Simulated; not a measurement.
# BH− (doublet): correlated methods under varied settings at distance B1–H2 = 1.263 Å, part 2 of 2

Gaussian basis; the settings change from run to run.

### Step 8. CCSDT(Q)/B on ROHF/aug-cc-pVDZ

in.yaml reads:

```yaml
crystal:
  periodic: [false, false, false]
  atoms:
    - {symbol: B, position_ang: [0.000000, 0.000000, 0.000000]}
    - {symbol: H, position_ang: [0.000000, 0.000000, 1.262771]}
basis:
  gaussian: {orbitals: aug-cc-pVDZ}
total_charge: -1
magnetization: {spin_polarized: false, initial_magnetization: 1}
correlation: {method: ccsdt_q_b, electrons: outside_noble_gas}
accuracy: high
```

On the command line:

```
> dft run in.yaml --threads 1 --pin off --events-out ev --progress --plain --max-ram 2393MiB
```

Standard output:

```text
Functional definition: HF
  name "HF"
  cite "Fock, Z. Phys. 61, 126 (1930) doi:10.1007/BF01340294"
  parent pbe
  exchange = exact_x
  correlation = 0
538 factors; integrals over basis functions are off by at most 2.4e-9 eV
mean field evaluation 1: about -681.0096 eV, gradient 1.5e1 eV
mean field evaluation 2: about -681.0102 eV, gradient 1.5e1 eV
mean field evaluation 4: about -683.1779 eV, gradient 2.0e0 eV
mean field evaluation 8: about -683.2515 eV, gradient 1.7e-1 eV
mean field evaluation 16: about -683.2525 eV, gradient 1.2e-7 eV
mean field evaluation 32: about -681.0669 eV, gradient 6.7e-2 eV
mean field evaluation 64: about -683.2525 eV, gradient 9.4e-9 eV
mean field evaluation 96: about -683.2497 eV, gradient 4.6e-1 eV
mean field evaluation 128: about -682.3191 eV, gradient 2.4e-4 eV
mean field evaluation 160: about -681.0670 eV, gradient 4.0e-3 eV
mean field evaluation 192: about -682.3191 eV, gradient 3.0e-2 eV
mean field evaluation 224: about -681.0670 eV, gradient 1.2e-2 eV
mean field evaluation 256: about -681.0670 eV, gradient 8.8e-3 eV
mean field evaluation 288: about -680.7756 eV, gradient 7.1e0 eV
mean field evaluation 320: about -682.2291 eV, gradient 4.4e-1 eV
mean field evaluation 352: about -680.4257 eV, gradient 4.8e0 eV
mean field evaluation 384: about -677.4368 eV, gradient 5.0e-1 eV
mean field evaluation 416: about -682.1202 eV, gradient 7.7e-1 eV
mean field evaluation 448: about -677.4397 eV, gradient 1.5e-2 eV
mean field evaluation 480: about -675.3862 eV, gradient 7.5e0 eV
mean field evaluation 512: about -683.1966 eV, gradient 9.0e-1 eV
mean field evaluation 544: about -681.9626 eV, gradient 3.3e-1 eV
mean field evaluation 576: about -680.1805 eV, gradient 1.7e-1 eV
mean field -683.25251610 eV, -25.1090668416 hartree, gradient 1.4e-8 eV, S^2 0.750000; 18 other end points of the search recorded, 0 dependent functions left out
mean field evaluation 608: about -683.3079 eV, gradient 3.5e-1 eV
mean field evaluation 640: about -683.0030 eV, gradient 1.3e0 eV
mean field evaluation 672: about -683.2383 eV, gradient 1.6e0 eV
determinant -683.25251610 eV, -25.1090668416 hartree, with singles and doubles -686.10551351 eV, -25.2139125624 hartree
determinant -682.31909309 eV, -25.0747641785 hartree, with singles and doubles -684.86055394 eV, -25.1681611421 hartree
determinant -681.96047151 eV, -25.0615850787 hartree, with singles and doubles -684.52189548 eV, -25.1557156731 hartree
determinant -681.06697259 eV, -25.0287495990 hartree, with singles and doubles -684.02601906 eV, -25.1374925510 hartree
determinant -681.01866445 eV, -25.0269743074 hartree, with singles and doubles -683.91722614 eV, -25.1334944851 hartree
determinant -680.17735865 eV, -24.9960568898 hartree, with singles and doubles -682.78496481 eV, -25.0918846484 hartree
1 core orbitals not correlated: weight in the atoms' cores, before any rotation towards them, 1.000 or more for the frozen orbitals, at most 0.000 for the correlated occupied ones
reference -683.25251610 eV, -25.1090668416 hartree; 3, 2 occupied and 28, 29 virtual orbitals, 538 factors
second order -2.14776968 eV of doubles, -0.03474652 eV of singles
cycle   1  -2.63566324 eV  change   -4.5e-1 eV  update   7.0e-2
cycle   2  -2.93750972 eV  change   -3.0e-1 eV  update   3.6e-2
cycle   3  -2.96197337 eV  change   -2.4e-2 eV  update   1.4e-2
cycle   4  -2.96909964 eV  change   -7.1e-3 eV  update   7.8e-3
cycle   5  -2.97219281 eV  change   -3.1e-3 eV  update   3.4e-3
cycle   6  -2.97133085 eV  change    8.6e-4 eV  update   2.0e-3
cycle   7  -2.97114050 eV  change    1.9e-4 eV  update   1.0e-3
cycle   8  -2.97199897 eV  change   -8.6e-4 eV  update   5.8e-4
cycle   9  -2.97196849 eV  change    3.0e-5 eV  update   3.1e-4
cycle  10  -2.97160568 eV  change    3.6e-4 eV  update   1.7e-4
cycle  11  -2.97160402 eV  change    1.7e-6 eV  update   9.4e-5
cycle  12  -2.97169637 eV  change   -9.2e-5 eV  update   5.3e-5
cycle  13  -2.97176524 eV  change   -6.9e-5 eV  update   2.4e-5
cycle  14  -2.97176970 eV  change   -4.5e-6 eV  update   1.1e-5
cycle  15  -2.97175913 eV  change    1.1e-5 eV  update   6.6e-6
cycle  16  -2.97175533 eV  change    3.8e-6 eV  update   3.5e-6
cycle  17  -2.97175433 eV  change    1.0e-6 eV  update   2.2e-6
cycle  18  -2.97175520 eV  change   -8.6e-7 eV  update   1.4e-6
cycle  19  -2.97175618 eV  change   -9.8e-7 eV  update   7.6e-7
cycle  20  -2.97175652 eV  change   -3.4e-7 eV  update   4.5e-7
cycle  21  -2.97175631 eV  change    2.0e-7 eV  update   2.4e-7
cycle  22  -2.97175617 eV  change    1.5e-7 eV  update   1.4e-7
cycle  23  -2.97175618 eV  change   -1.4e-8 eV  update   9.0e-8
cycle  24  -2.97175622 eV  change   -3.5e-8 eV  update   5.8e-8
cycle  25  -2.97175625 eV  change   -3.9e-8 eV  update   4.1e-8
cycle  26  -2.97175627 eV  change   -1.9e-8 eV  update   3.2e-8
cycle  27  -2.97175626 eV  change    1.5e-8 eV  update   2.9e-8
cycle  28  -2.97175626 eV  change   -1.2e-9 eV  update   1.8e-8
cycle  29  -2.97175626 eV  change   -1.7e-9 eV  update   9.5e-9
cycle  30  -2.97175626 eV  change   6.0e-10 eV  update   4.3e-9
cycle  31  -2.97175626 eV  change   1.9e-10 eV  update   2.1e-9
cycle  32  -2.97175626 eV  change   4.0e-10 eV  update  9.0e-10
cycle  33  -2.97175626 eV  change   2.1e-10 eV  update  4.8e-10
perturbative correction -0.00364715 eV, -0.0001340302 hartree
Total energy: -686.22791951 eV, -25.2184109000 hartree
```

It took 4.5 s on 1 thread of Arm Neoverse V2, shared host.

From the report: correlation -2.9754 eV; T1 0.023; largest double amplitude 0.09.

### Step 9. CCSD on ROHF/STO-3G

in.yaml reads:

```yaml
crystal:
  periodic: [false, false, false]
  atoms:
    - {symbol: B, position_ang: [0.000000, 0.000000, 0.000000]}
    - {symbol: H, position_ang: [0.000000, 0.000000, 1.262771]}
basis:
  gaussian: {orbitals: STO-3G}
total_charge: -1
magnetization: {spin_polarized: false, initial_magnetization: 1}
correlation: {method: ccsd, electrons: all}
scf: {lower_state_search: light}
output: {forces: true}
```

Same command.

Standard output:

```text
Functional definition: HF
  name "HF"
  cite "Fock, Z. Phys. 61, 126 (1930) doi:10.1007/BF01340294"
  parent pbe
  exchange = exact_x
  correlation = 0
72 factors; integrals over basis functions are off by at most 9.0e-7 eV
mean field evaluation 1: about -666.4826 eV, gradient 5.0e0 eV
mean field evaluation 2: about -666.4917 eV, gradient 5.0e0 eV
mean field evaluation 4: about -666.6236 eV, gradient 3.9e-2 eV
mean field evaluation 8: about -666.6235 eV, gradient 9.9e-6 eV
mean field evaluation 16: about -666.6235 eV, gradient 9.9e-6 eV
mean field evaluation 32: about -652.5247 eV, gradient 1.8e-4 eV
mean field -666.62346931 eV, -24.4979606435 hartree, gradient 9.9e-6 eV, S^2 0.750000; 2 other end points of the search recorded, 0 dependent functions left out
reference -666.62346931 eV, -24.4979606435 hartree; 4, 3 occupied and 2, 3 virtual orbitals, 72 factors
second order -0.55154505 eV of doubles, -0.01583091 eV of singles
cycle   1  -0.80120970 eV  change   -2.3e-1 eV  update   5.4e-2
cycle   2  -1.02708788 eV  change   -2.3e-1 eV  update   3.0e-2
cycle   3  -1.03576785 eV  change   -8.7e-3 eV  update   6.8e-3
cycle   4  -1.03961908 eV  change   -3.9e-3 eV  update   1.8e-3
cycle   5  -1.03806439 eV  change    1.6e-3 eV  update   5.0e-4
cycle   6  -1.03876728 eV  change   -7.0e-4 eV  update   1.0e-4
cycle   7  -1.03859220 eV  change    1.8e-4 eV  update   2.7e-5
cycle   8  -1.03861917 eV  change   -2.7e-5 eV  update   7.6e-6
cycle   9  -1.03862536 eV  change   -6.2e-6 eV  update   1.5e-6
the calculation of the forces begins
Total energy: -667.66209467 eV, -24.5361294214 hartree
Atom 0 at     0.000000     0.000000     0.000000 Å, force    -0.000000    -0.000000    -0.655026 eV/Å
Atom 1 at     0.000000     0.000000     1.262771 Å, force    -0.000000    -0.000000     0.655026 eV/Å
Dipole moment:     0.000000     0.000000     0.164248 e Å
```

Wall time 0.18 s (1 thread of Arm Neoverse V2, shared host).

From the report: correlation -1.0386 eV; T1 0.010; largest double amplitude 0.16.

### Step 10. CCSDTQ on ROHF/STO-3G

in.yaml: that of step 9 with these lines changed.

```diff
@@ -9,4 +9,2 @@
 magnetization: {spin_polarized: false, initial_magnetization: 1}
-correlation: {method: ccsd, electrons: all}
-scf: {lower_state_search: light}
-output: {forces: true}
+correlation: {method: ccsdtq, electrons: outside_noble_gas}
```

Same command.

Standard output:

```text
Functional definition: HF
  name "HF"
  cite "Fock, Z. Phys. 61, 126 (1930) doi:10.1007/BF01340294"
  parent pbe
  exchange = exact_x
  correlation = 0
77 factors; integrals over basis functions are off by at most 1.7e-8 eV
mean field evaluation 1: about -666.4826 eV, gradient 5.0e0 eV
mean field evaluation 2: about -666.4917 eV, gradient 5.0e0 eV
mean field evaluation 4: about -666.6236 eV, gradient 3.9e-2 eV
mean field evaluation 8: about -666.6235 eV, gradient 9.9e-6 eV
mean field evaluation 16: about -666.6235 eV, gradient 9.9e-6 eV
mean field evaluation 32: about -652.5247 eV, gradient 1.8e-4 eV
mean field -666.62346931 eV, -24.4979606436 hartree, gradient 9.9e-6 eV, S^2 0.750000; 2 other end points of the search recorded, 0 dependent functions left out
1 core orbitals not correlated: weight in the atoms' cores, before any rotation towards them, 1.000 or more for the frozen orbitals, at most 0.000 for the correlated occupied ones
reference -666.62346931 eV, -24.4979606436 hartree; 3, 2 occupied and 2, 3 virtual orbitals, 77 factors
second order -0.54239296 eV of doubles, -0.01559831 eV of singles
cycle   1  -0.79304068 eV  change   -2.3e-1 eV  update   5.4e-2
cycle   2  -1.02271796 eV  change   -2.3e-1 eV  update   3.0e-2
cycle   3  -1.03124865 eV  change   -8.5e-3 eV  update   6.7e-3
cycle   4  -1.03532620 eV  change   -4.1e-3 eV  update   2.1e-3
cycle   5  -1.03368629 eV  change    1.6e-3 eV  update   7.8e-4
cycle   6  -1.03461684 eV  change   -9.3e-4 eV  update   1.8e-4
cycle   7  -1.03429217 eV  change    3.2e-4 eV  update   7.0e-5
cycle   8  -1.03449723 eV  change   -2.1e-4 eV  update   3.7e-5
cycle   9  -1.03441872 eV  change    7.9e-5 eV  update   1.4e-5
cycle  10  -1.03442117 eV  change   -2.5e-6 eV  update   3.6e-6
cycle  11  -1.03441720 eV  change    4.0e-6 eV  update   1.4e-6
cycle  12  -1.03441723 eV  change   -3.0e-8 eV  update   2.7e-7
Total energy: -667.65788654 eV, -24.5359747757 hartree
```

Wall time 2.2 s (1 thread of Arm Neoverse V2, shared host).

From the report: correlation -1.0344 eV; T1 0.011; largest double amplitude 0.16.

### Step 11. The runs in one table

Where basis and cores are those of an earlier FCI/aug-cc-pVDZ run (-686.2288 eV), and the state is the same kind, the miss against it is given.

```
                                                 level         correlated  functions  energy (eV)  from FCI (meV)    time
           CASSCF(1,6)/6-31G* (mean of several states)                            17    -676.8443                  0.18 s
          BCCD(T) on UHF/6-31G (beside a point charge)            valence         11    -685.2818                  0.51 s
                                            HF/cc-pVTZ                            44    -683.0284                  0.12 s
CASSCF(7,6)/aug-cc-pVDZ (excited root 3 of an average)                            32    -681.7225                   4.6 s
        CASCI(3,5)/aug-cc-pVDZ (beside a point charge)                            32    -686.3135                  0.12 s
         CCSDT on ROHF/cc-pVDZ (beside a point charge)  outside noble gas         19    -683.9650                   2.4 s
                        CCSDT(Q)/B on ROHF/aug-cc-pVDZ  outside noble gas         32    -686.2279             0.8   4.5 s
                                   CCSD on ROHF/STO-3G                all          6    -667.6621                  0.18 s
                                 CCSDTQ on ROHF/STO-3G  outside noble gas          6    -667.6579                   2.2 s
```

### Step 12. Outcome

What follows sums up all 2 parts.

| quantity | value |
| --- | --- |
| runs | 9 |
| quickest | HF/cc-pVTZ, 0.12 s |
| slowest | CASSCF(7,6)/aug-cc-pVDZ (excited root 3 of an average), 4.6 s |

**Reading.** Total energies in different bases, with other cores or another treatment of relativity can't be set against each other. CASSCF(7,6)/aug-cc-pVDZ (excited root 3 of an average) took 39 times as long as HF/cc-pVTZ; the jobs differ in more than the method.
